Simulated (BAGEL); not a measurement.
# PBE0/def2-SVP (density fitting with cc-pvqz-jkfit) run of C3H7Cl (2-chloropropane)

Aim: the energy change on altering one bond length of C3H7Cl (2-chloropropane) at PBE0/def2-SVP (density fitting with cc-pvqz-jkfit), from 2 runs. 

Program for the calculation: BAGEL 1.2.2.

**Experimental background.**

From NIST CCCBDB, for the gas: dipole moment 2.17 D.

How close the calculation comes is told below.

### Step 1. The molecule

C3H7Cl has 11 atoms, charge 0, and is taken as a singlet. As SMILES, `CC(C)Cl`. The shape is that of a PBE0-D4/def2-TZVP optimisation.

Bond lengths: C1–C2 1.510 Å, C2–C3 1.510 Å, C2–Cl4 1.804 Å, C1–H5 1.090 Å, C1–H6 1.092 Å, C1–H7 1.094 Å, C2–H8 1.091 Å, C3–H9 1.094 Å, C3–H10 1.092 Å, C3–H11 1.090 Å. Some angles: C1–C2–C3 113.3°, C1–C2–Cl4 109.2°, C3–C2–Cl4 109.2°, C1–C2–H8 110.2°, C3–C2–H8 110.2°, Cl4–C2–H8 104.2°, C2–C1–H5 111.3°, C2–C1–H6 110.6°, C2–C1–H7 109.6°, C2–C3–H9 109.6°.

### Step 2. The energy at PBE0/def2-SVP (density fitting with cc-pvqz-jkfit)

Contents of job.json:

```json
{ "bagel" : [

{
  "title" : "molecule",
  "basis" : "svp",
  "df_basis" : "cc-pvqz-jkfit",
  "angstrom" : "true",
  "geometry" : [
    { "atom" : "C", "xyz" : [   -0.494030,    0.970550,   -0.693980 ] },
    { "atom" : "C", "xyz" : [   -0.015960,   -0.424850,   -0.369000 ] },
    { "atom" : "C", "xyz" : [    0.644880,   -0.530530,    0.985040 ] },
    { "atom" : "Cl", "xyz" : [   -1.413890,   -1.562940,   -0.438200 ] },
    { "atom" : "H", "xyz" : [   -0.973170,    1.006920,   -1.672700 ] },
    { "atom" : "H", "xyz" : [   -1.210260,    1.315480,    0.054760 ] },
    { "atom" : "H", "xyz" : [    0.357330,    1.657460,   -0.698590 ] },
    { "atom" : "H", "xyz" : [    0.660070,   -0.782640,   -1.147440 ] },
    { "atom" : "H", "xyz" : [    1.520850,    0.123950,    1.017020 ] },
    { "atom" : "H", "xyz" : [   -0.044130,   -0.221820,    1.774050 ] },
    { "atom" : "H", "xyz" : [    0.968310,   -1.551590,    1.189050 ] }
  ]
},
{
  "title" : "ks",
  "xc_func" : "pbe0"
},
{
  "title" : "print",
  "file" : "orbitals.molden",
  "orbitals" : "true"
}

]}
```

Launch:

```console
$ BAGEL_NUM_THREADS=1 BAGEL job.json > job.out
```

The program printed:

```text
* using 1 threads per process

  ===============================================================
  ===============================================================

  *** Geometry ***

  { "atom" : "C", "xyz" : [     -0.933581,      1.834074,     -1.311432 ] },
  { "atom" : "C", "xyz" : [     -0.030160,     -0.802850,     -0.697309 ] },
  { "atom" : "C", "xyz" : [      1.218647,     -1.002556,      1.861456 ] },
  { "atom" : "Cl", "xyz" : [     -2.671865,     -2.953529,     -0.828078 ] },
  { "atom" : "H", "xyz" : [     -1.839025,      1.902803,     -3.160945 ] },
  { "atom" : "H", "xyz" : [     -2.287060,      2.485897,      0.103481 ] },
  { "atom" : "H", "xyz" : [      0.675256,      3.132145,     -1.320144 ] },
  { "atom" : "H", "xyz" : [      1.247352,     -1.478975,     -2.168347 ] },
  { "atom" : "H", "xyz" : [      2.873990,      0.234232,      1.921889 ] },
  { "atom" : "H", "xyz" : [     -0.083394,     -0.419179,      3.352469 ] },
  { "atom" : "H", "xyz" : [      1.829841,     -2.932080,      2.246979 ] },

  Number of auxiliary basis functions:      823

  Since a DF basis is specified, we compute 2- and 3-index integrals:
    o Being stored without compression. Storage requirement is 0.059 GB

  Number of basis functions:       95
  Number of electrons      :       42

    * METHOD: MOLECULE                             0.77

  *** Kohn-Sham DFT ***

    * Removing 22110 points whose weight is below 1.00e-10
    * Grid points: 141856

  === Nuclear Repulsion ===
   166.6898408996

       - DIIS with orbital gradients will be used.

  === KS iteration (pbe0 / svp) ===
      0       -509.91528262          0.10520757           0.61
      1       -420.16058133          0.19103328           0.60
      2       -487.96824519          0.08282211           0.63
      3       -546.61709836          0.14462918           0.58
      4       -553.96023450          0.12350620           0.61
      5       -553.85436715          0.12712850           0.59
      6       -554.10179957          0.12516996           0.58
      7       -552.33076405          0.13078047           0.58
      8       -490.16750781          0.11306841           0.60
      9       -560.70358864          0.10283060           0.58
[... 17 lines of this table left out ...]
     27       -578.21209005          0.00000018           0.58
     28       -578.21209005          0.00000008           0.58
     29       -578.21209005          0.00000002           0.59
     30       -578.21209005          0.00000000           0.61
    * SCF iteration converged.

    * Permanent dipole moment:
           (   -0.604412,    -0.522095,    -0.056747) a.u.

    * METHOD: KS                                  19.15

    * METHOD: PRINT                                0.02

  ===============================================================
```

Wall time 20 s (1 thread of Arm Neoverse V2, shared host); peak memory 0.62 GiB.

### Step 3. The distorted shape

Contents of calc.json:

```json
{ "bagel": [

{
  "title": "molecule",
  "basis": "svp",
  "df_basis": "cc-pvqz-jkfit",
  "angstrom": "true",
  "geometry": [
    { "atom": "C", "xyz": [       0.080939,       0.926906,       0.480487 ] },
    { "atom": "C", "xyz": [       0.559009,      -0.468494,       0.805467 ] },
    { "atom": "C", "xyz": [       1.219849,      -0.574174,       2.159507 ] },
    { "atom": "Cl", "xyz": [      -0.838921,      -1.606584,       0.736267 ] },
    { "atom": "H", "xyz": [      -0.973170,       1.006920,      -1.672700 ] },
    { "atom": "H", "xyz": [      -0.635291,       1.271836,       1.229227 ] },
    { "atom": "H", "xyz": [       0.932299,       1.613816,       0.475877 ] },
    { "atom": "H", "xyz": [       1.235039,      -0.826284,       0.027027 ] },
    { "atom": "H", "xyz": [       2.095819,       0.080306,       2.191487 ] },
    { "atom": "H", "xyz": [       0.530839,      -0.265464,       2.948517 ] },
    { "atom": "H", "xyz": [       1.543279,      -1.595234,       2.363517 ] }
  ]
},

{ "title": "ks", "xc_func": "pbe0", "charge": 0 },

{ "title": "print", "file": "orbitals.molden", "orbitals": "true" }

]}
```

Launch:

```console
$ BAGEL_NUM_THREADS=1 BAGEL calc.json > calc.out
```

The program printed:

```text
* using 1 threads per process

  ===============================================================
  ===============================================================

  *** Geometry ***

  { "atom" : "C", "xyz" : [      0.152953,      1.751598,      0.907989 ] },
  { "atom" : "C", "xyz" : [      1.056374,     -0.885325,      1.522112 ] },
  { "atom" : "C", "xyz" : [      2.305181,     -1.085032,      4.080877 ] },
  { "atom" : "Cl", "xyz" : [     -1.585331,     -3.036004,      1.391343 ] },
  { "atom" : "H", "xyz" : [     -1.839025,      1.902803,     -3.160945 ] },
  { "atom" : "H", "xyz" : [     -1.200526,      2.403422,      2.322902 ] },
  { "atom" : "H", "xyz" : [      1.761790,      3.049670,      0.899277 ] },
  { "atom" : "H", "xyz" : [      2.333885,     -1.561450,      0.051074 ] },
  { "atom" : "H", "xyz" : [      3.960524,      0.151756,      4.141310 ] },
  { "atom" : "H", "xyz" : [      1.003140,     -0.501654,      5.571890 ] },
  { "atom" : "H", "xyz" : [      2.916375,     -3.014555,      4.466400 ] },

  Number of auxiliary basis functions:      823

  Since a DF basis is specified, we compute 2- and 3-index integrals:
    o Being stored without compression. Storage requirement is 0.059 GB

  Number of basis functions:       95
  Number of electrons      :       42

    * METHOD: MOLECULE                             0.77

  *** Kohn-Sham DFT ***

    * Removing 20949 points whose weight is below 1.00e-10
    * Grid points: 143017

  === Nuclear Repulsion ===
   163.3901333289

       - DIIS with orbital gradients will be used.

  === KS iteration (pbe0 / svp) ===
      0       -510.72533845          0.10367453           0.61
      1       -418.09929104          0.18609016           0.59
      2       -489.24172188          0.08157959           0.61
      3       -545.76092995          0.14106059           0.57
      4       -553.73135972          0.11841735           0.62
      5       -553.41959507          0.12299061           0.57
      6       -553.52294858          0.12169757           0.57
      7       -551.89810948          0.12541212           0.57
      8       -491.06673271          0.10964659           0.58
      9       -562.14607346          0.09244808           0.58
[... 19 lines of this table left out ...]
     29       -578.02883757          0.00000024           0.59
     30       -578.02883757          0.00000005           0.59
     31       -578.02883757          0.00000002           0.58
     32       -578.02883757          0.00000000           0.58
    * SCF iteration converged.

    * Permanent dipole moment:
           (   -0.880248,    -0.338492,    -0.611713) a.u.

    * METHOD: KS                                  19.96

    * METHOD: PRINT                                0.02

  ===============================================================
```

Wall time 21 s (1 thread of Arm Neoverse V2, shared host); peak memory 0.63 GiB.

### Step 4. Results

Level: PBE0/def2-SVP (density fitting with cc-pvqz-jkfit).

| quantity | value |
| --- | --- |
| first shape: total energy | -578.21209 Eh |
| first shape: dipole moment | 2.04 D |
| first shape: HOMO energy | -8.06 eV |
| first shape: LUMO energy | 1.40 eV |
| first shape: HOMO–LUMO gap | 9.46 eV |
| distorted shape: total energy | -578.02884 Eh |
| distorted shape: dipole moment | 2.86 D |
| distorted shape: HOMO energy | -7.21 eV |
| distorted shape: LUMO energy | -3.09 eV |
| distorted shape: HOMO–LUMO gap | 4.12 eV |
| energy change with the C1–H5 bond stretched from 1.090 to 2.399 Å | 4.987 eV |

**Reading.** With the C1–H5 bond stretched from 1.090 to 2.399 Å the energy rises by 4.99 eV (481 kJ/mol). The first shape isn't relaxed at this level, so the change isn't measured from a minimum. A restricted reference can't describe the breaking bond well at this length. The measured dipole moment is 2.17 D (NIST CCCBDB); the computed value is 0.13 D (6 %) too low.
